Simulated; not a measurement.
# The oxygen atom (triplet): from Hartree-Fock to the top rungs, aug-cc-pVTZ

How much of the correlation energy of the oxygen atom (triplet) does each wave-function method recover here?

Program: an electronic-structure code, Gaussian basis. Level of theory: aug-cc-pVTZ, core rule «outside noble gas», up to 1 orbitals frozen. These are calculated values, not measurements.

To be run: UHF; CCSD(T) on ROHF; CCSD(T) on UHF; BCCD(T) on ROHF; CISD; CCSDT(Q) on ROHF; CCSDT(Q) on UHF; CASSCF and MRCISD+Q, 6 electrons in 4 orbitals; CASSCF and MRCISD+Q(relaxed), 6 electrons in 4 orbitals; CASSCF and NEVPT4(SD), 6 electrons in 4 orbitals; CASSCF and NEVPT2, 6 electrons in 4 orbitals.

## 1. The atom

A free atom, in its lowest state of this spin that the program finds.

1 atom, charge 0, spin multiplicity 3.

In the tables R marks a restricted open-shell determinant and U an unrestricted one; 'valence' is the active space of 6 electrons in 4 orbitals; energies count from the table's Hartree-Fock row.

## 2. UHF

in.yaml reads:

```yaml
crystal:
  periodic: [false, false, false]
  atoms:
    - {symbol: O, position_ang: [0.000000, 0.000000, 0.000000]}
basis:
  gaussian: {orbitals: aug-cc-pVTZ}
magnetization: {spin_polarized: true, initial_magnetization: 2}
hamiltonian: {xc: hf}
output: {orbitals: {seedname: orbitals}}
```

Started as:

```bash
> dft run in.yaml --threads 1 --pin off --events-out ev --progress --plain --max-ram 2393MiB
```

The log of the run:

```text
Functional definition: HF
  name "HF"
  cite "Fock, Z. Phys. 61, 126 (1930) doi:10.1007/BF01340294"
  parent pbe
  exchange = exact_x
  correlation = 0
271 factors; their error is unknown
mean field evaluation 1: about -2035.3959 eV, gradient 8.6e0 eV
mean field evaluation 2: about -2035.7130 eV, gradient 3.1e0 eV
mean field evaluation 4: about -2035.7585 eV, gradient 3.4e-1 eV
mean field evaluation 8: about -2035.7649 eV, gradient 7.6e-2 eV
mean field evaluation 16: about -2035.7166 eV, gradient 1.7e0 eV
mean field evaluation 32: about -2035.7649 eV, gradient 8.9e-3 eV
mean field -2035.76487571 eV, -74.8129792913 hartree, gradient 6.6e-6 eV, S^2 2.009199; 0 other end points of the search recorded, 0 dependent functions left out
reference -2035.76487571 eV, -74.8129792913 hartree; 5, 3 occupied and 41, 43 virtual orbitals, 271 factors
Total energy: -2035.76487571 eV, -74.8129792913 hartree
```

Wall time 0.09 s (1 thread of Intel Xeon 6975P-C, shared host).

From the report: ⟨S²⟩ of the determinant 2.009 (pure triplet: 2.00).

## 3. CCSD(T) on ROHF

in.yaml reads:

```yaml
crystal:
  periodic: [false, false, false]
  atoms:
    - {symbol: O, position_ang: [0.000000, 0.000000, 0.000000]}
basis:
  gaussian: {orbitals: aug-cc-pVTZ}
magnetization: {spin_polarized: false, initial_magnetization: 2}
correlation: {method: ccsd_t, electrons: outside_noble_gas}
```

Launched as before.

The log of the run, cut to the lines that bear on the results:

```text
Functional definition: HF
  name "HF"
  cite "Fock, Z. Phys. 61, 126 (1930) doi:10.1007/BF01340294"
  parent pbe
[...]
279 factors; integrals over basis functions are off by at most 1.7e-4 eV
[...]
mean field -2035.58879348 eV, -74.8065083889 hartree, gradient 2.6e-6 eV, S^2 2.000000; 4 other end points of the search recorded, 0 dependent functions left out
1 core orbitals not correlated: weight in the atoms' cores, before any rotation towards them, 1.000 or more for the frozen orbitals, at most 0.000 for the correlated occupied ones
reference -2035.58879348 eV, -74.8065083889 hartree; 4, 2 occupied and 41, 43 virtual orbitals, 279 factors
second order -4.04109716 eV of doubles, -0.11864695 eV of singles
cycle   1  -4.49699590 eV  change   -3.4e-1 eV  update   2.9e-2
[...]
cycle   9  -4.59425237 eV  change    3.5e-6 eV  update   4.3e-6
perturbative correction -0.09558700 eV, -0.0035127574 hartree
Total energy: -2040.27863285 eV, -74.9788568068 hartree
```

Run time: 0.75 s. Hardware: 1 thread of Intel Xeon 6975P-C, shared host.

From the report: correlation -4.6898 eV; T1 0.017; largest double amplitude 0.04.

## 4. CCSD(T) on UHF

in.yaml reads:

```yaml
crystal:
  periodic: [false, false, false]
  atoms:
    - {symbol: O, position_ang: [0.000000, 0.000000, 0.000000]}
basis:
  gaussian: {orbitals: aug-cc-pVTZ}
magnetization: {spin_polarized: true, initial_magnetization: 2}
correlation: {method: ccsd_t, electrons: outside_noble_gas}
```

Same command.

The log of the run, cut to the lines that bear on the results:

```text
Functional definition: HF
  name "HF"
  cite "Fock, Z. Phys. 61, 126 (1930) doi:10.1007/BF01340294"
  parent pbe
[...]
279 factors; integrals over basis functions are off by at most 1.7e-4 eV
[...]
mean field -2035.76495483 eV, -74.8129821991 hartree, gradient 2.1e-6 eV, S^2 2.009199; 4 other end points of the search recorded, 0 dependent functions left out
1 core orbitals not correlated: weight in the atoms' cores, before any rotation towards them, 1.000 or more for the frozen orbitals, at most 0.000 for the correlated occupied ones
reference -2035.76495483 eV, -74.8129821991 hartree; 4, 2 occupied and 41, 43 virtual orbitals, 279 factors
second order -3.98133468 eV of doubles, -0.00000000 eV of singles
cycle   1  -4.31756220 eV  change   -3.4e-1 eV  update   3.0e-2
[...]
cycle   9  -4.42293010 eV  change    4.0e-6 eV  update   4.9e-6
perturbative correction -0.09333480 eV, -0.0034299906 hartree
Total energy: -2040.28121974 eV, -74.9789518730 hartree
```

It took 0.63 s on 1 thread of Intel Xeon 6975P-C, shared host.

From the report: ⟨S²⟩ of the determinant 2.009 (pure triplet: 2.00); correlation -4.5163 eV; T1 0.008; largest double amplitude 0.04.

## 5. BCCD(T) on ROHF

in.yaml reads:

```yaml
crystal:
  periodic: [false, false, false]
  atoms:
    - {symbol: O, position_ang: [0.000000, 0.000000, 0.000000]}
basis:
  gaussian: {orbitals: aug-cc-pVTZ}
magnetization: {spin_polarized: false, initial_magnetization: 2}
correlation: {method: bccd_t, electrons: outside_noble_gas}
```

Launched as before.

The log of the run, cut to the lines that bear on the results:

```text
Functional definition: HF
  name "HF"
  cite "Fock, Z. Phys. 61, 126 (1930) doi:10.1007/BF01340294"
  parent pbe
[...]
279 factors; integrals over basis functions are off by at most 1.7e-4 eV
[...]
mean field -2035.58879348 eV, -74.8065083889 hartree, gradient 2.6e-6 eV, S^2 2.000000; 4 other end points of the search recorded, 0 dependent functions left out
1 core orbitals not correlated: weight in the atoms' cores, before any rotation towards them, 1.000 or more for the frozen orbitals, at most 0.000 for the correlated occupied ones
reference -2035.58879348 eV, -74.8065083889 hartree; 4, 2 occupied and 41, 43 virtual orbitals, 279 factors
second order -4.04109716 eV of doubles, -0.11864695 eV of singles
cycle   1  -4.50521099 eV  change   -3.4e-1 eV  update   3.0e-2
[...]
cycle   9  -4.59314389 eV  change    2.2e-6 eV  update   3.7e-6
perturbative correction -0.09652815 eV, -0.0035473441 hartree
Total energy: -2040.27846553 eV, -74.9788506577 hartree
```

Wall time 0.96 s (1 thread of Intel Xeon 6975P-C, shared host).

From the report: correlation -4.6897 eV; largest double amplitude 0.04.

## 6. CISD

Edit in.yaml of step 5 so:

```diff
@@ -7,2 +7,2 @@
 magnetization: {spin_polarized: false, initial_magnetization: 2}
-correlation: {method: bccd_t, electrons: outside_noble_gas}
+correlation: {active_space: {ras: {orbitals: [2, 2, 41], electrons: 6, max_holes: 2, max_particles: 2}, fixed_orbitals: true}}
```

Launched as before.

The log of the run:

```text
Functional definition: HF
  name "HF"
  cite "Fock, Z. Phys. 61, 126 (1930) doi:10.1007/BF01340294"
  parent pbe
  exchange = exact_x
  correlation = 0
279 factors; integrals over basis functions are off by at most 1.7e-4 eV
mean field evaluation 1: about -2035.1326 eV, gradient 9.9e0 eV
mean field evaluation 2: about -2035.1326 eV, gradient 9.9e0 eV
mean field evaluation 4: about -2035.5862 eV, gradient 1.0e0 eV
mean field evaluation 8: about -2035.5888 eV, gradient 3.5e-4 eV
mean field evaluation 16: about -2035.5888 eV, gradient 1.3e-6 eV
mean field -2035.58879348 eV, -74.8065083889 hartree, gradient 2.6e-6 eV, S^2 2.000000; 3 other end points of the search recorded, 0 dependent functions left out
reference -2035.58879348 eV, -74.8065083889 hartree; 5, 3 occupied and 41, 43 virtual orbitals, 279 factors
state -2040.11517240 eV, -74.9728497459 hartree
Total energy: -2040.11517240 eV, -74.9728497459 hartree
```

Wall time 2 s (1 thread of Intel Xeon 6975P-C, shared host).

From the report: 8,412 determinants.

## 7. CCSDT(Q) on ROHF

in.yaml reads:

```yaml
crystal:
  periodic: [false, false, false]
  atoms:
    - {symbol: O, position_ang: [0.000000, 0.000000, 0.000000]}
basis:
  gaussian: {orbitals: aug-cc-pVTZ}
magnetization: {spin_polarized: false, initial_magnetization: 2}
correlation: {method: ccsdt_q, electrons: outside_noble_gas}
```

Same command.

The log of the run, cut to the lines that bear on the results:

```text
Functional definition: HF
  name "HF"
  cite "Fock, Z. Phys. 61, 126 (1930) doi:10.1007/BF01340294"
  parent pbe
[...]
444 factors; integrals over basis functions are off by at most 2.0e-8 eV
[...]
mean field -2035.58879355 eV, -74.8065083912 hartree, gradient 2.6e-6 eV, S^2 2.000000; 4 other end points of the search recorded, 0 dependent functions left out
1 core orbitals not correlated: weight in the atoms' cores, before any rotation towards them, 1.000 or more for the frozen orbitals, at most 0.000 for the correlated occupied ones
reference -2035.58879355 eV, -74.8065083912 hartree; 4, 2 occupied and 41, 43 virtual orbitals, 444 factors
second order -4.04111286 eV of doubles, -0.11864701 eV of singles
cycle   1  -4.49700732 eV  change   -3.4e-1 eV  update   3.5e-2
[...]
cycle  14  -4.69941707 eV  change    1.7e-7 eV  update   3.2e-7
perturbative correction -0.00159858 eV, -0.0000587466 hartree
Total energy: -2040.28980920 eV, -74.9792675300 hartree
```

Wall time 12 s (1 thread of Intel Xeon 6975P-C, shared host); peak memory 0.28 GiB.

From the report: correlation -4.7010 eV; T1 0.017; largest double amplitude 0.04.

## 8. CCSDT(Q) on UHF

in.yaml reads:

```yaml
crystal:
  periodic: [false, false, false]
  atoms:
    - {symbol: O, position_ang: [0.000000, 0.000000, 0.000000]}
basis:
  gaussian: {orbitals: aug-cc-pVTZ}
magnetization: {spin_polarized: true, initial_magnetization: 2}
correlation: {method: ccsdt_q, electrons: outside_noble_gas}
```

Same command.

The log of the run, cut to the lines that bear on the results:

```text
Functional definition: HF
  name "HF"
  cite "Fock, Z. Phys. 61, 126 (1930) doi:10.1007/BF01340294"
  parent pbe
[...]
444 factors; integrals over basis functions are off by at most 2.0e-8 eV
[...]
mean field -2035.76495503 eV, -74.8129822061 hartree, gradient 2.1e-6 eV, S^2 2.009199; 4 other end points of the search recorded, 0 dependent functions left out
1 core orbitals not correlated: weight in the atoms' cores, before any rotation towards them, 1.000 or more for the frozen orbitals, at most 0.000 for the correlated occupied ones
reference -2035.76495503 eV, -74.8129822061 hartree; 4, 2 occupied and 41, 43 virtual orbitals, 444 factors
second order -3.98135018 eV of doubles, -0.00000000 eV of singles
cycle   1  -4.31757339 eV  change   -3.4e-1 eV  update   3.5e-2
[...]
cycle  14  -4.52599858 eV  change    1.2e-7 eV  update   3.6e-7
perturbative correction -0.00171297 eV, -0.0000629506 hartree
Total energy: -2040.29266657 eV, -74.9793725366 hartree
```

It took 11 s on 1 thread of Intel Xeon 6975P-C, shared host; peak memory 0.26 GiB.

From the report: ⟨S²⟩ of the determinant 2.009 (pure triplet: 2.00); correlation -4.5277 eV; T1 0.008; largest double amplitude 0.04.

## 9. CASSCF and MRCISD+Q, 6 electrons in 4 orbitals

in.yaml reads:

```yaml
crystal:
  periodic: [false, false, false]
  atoms:
    - {symbol: O, position_ang: [0.000000, 0.000000, 0.000000]}
basis:
  gaussian: {orbitals: aug-cc-pVTZ}
magnetization: {spin_polarized: false, initial_magnetization: 2}
correlation: {method: fic_mrcisd_q, electrons: outside_noble_gas, active_space: {window: {electrons: 6, orbitals: 4}, shells: [{species: O, l: s, shell: 2}, {species: O, l: p, shell: 2}]}}
```

Launched as before.

The log of the run, cut to the lines that bear on the results:

```text
Functional definition: HF
  name "HF"
  cite "Fock, Z. Phys. 61, 126 (1930) doi:10.1007/BF01340294"
  parent pbe
[...]
444 factors; integrals over basis functions are off by at most 2.0e-8 eV
[...]
mean field -2035.58879355 eV, -74.8065083912 hartree, gradient 2.6e-6 eV, S^2 2.000000; 3 other end points of the search recorded, 0 dependent functions left out
reference -2035.58879355 eV, -74.8065083912 hartree; 5, 3 occupied and 41, 43 virtual orbitals, 444 factors
state -2035.58879355 eV, -74.8065083912 hartree
contracted CI cycle   1: correlation 0.00000000 eV, 0.0000000000 hartree, residual 2.74e1 eV
contracted CI cycle   2: correlation -4.42189062 eV, -0.1625014828 hartree, residual 3.06e0 eV
contracted CI cycle   3: correlation -4.49582402 eV, -0.1652184853 hartree, residual 5.91e-1 eV
contracted CI cycle   4: correlation -4.49988645 eV, -0.1653677768 hartree, residual 1.47e-1 eV
contracted CI cycle   5: correlation -4.50013402 eV, -0.1653768749 hartree, residual 3.89e-2 eV
contracted CI cycle   6: correlation -4.50014981 eV, -0.1653774551 hartree, residual 9.35e-3 eV
contracted CI cycle   7: correlation -4.50015060 eV, -0.1653774842 hartree, residual 1.80e-3 eV
contracted CI cycle   8: correlation -4.50015063 eV, -0.1653774853 hartree, residual 3.48e-4 eV
state -2035.58879355 eV, -74.8065083912 hartree; corrected -2040.26803958 eV, -74.9784675114 hartree
Total energy: -2040.26803958 eV, -74.9784675114 hartree
Checks for a lower state left out: starts, orbital_swaps
```

It took 0.45 s on 1 thread of Intel Xeon 6975P-C, shared host.

From the report: 2 determinants; active occupations 2.00, 2.00, 1.00, 1.00.

[end of part 1 of 2]
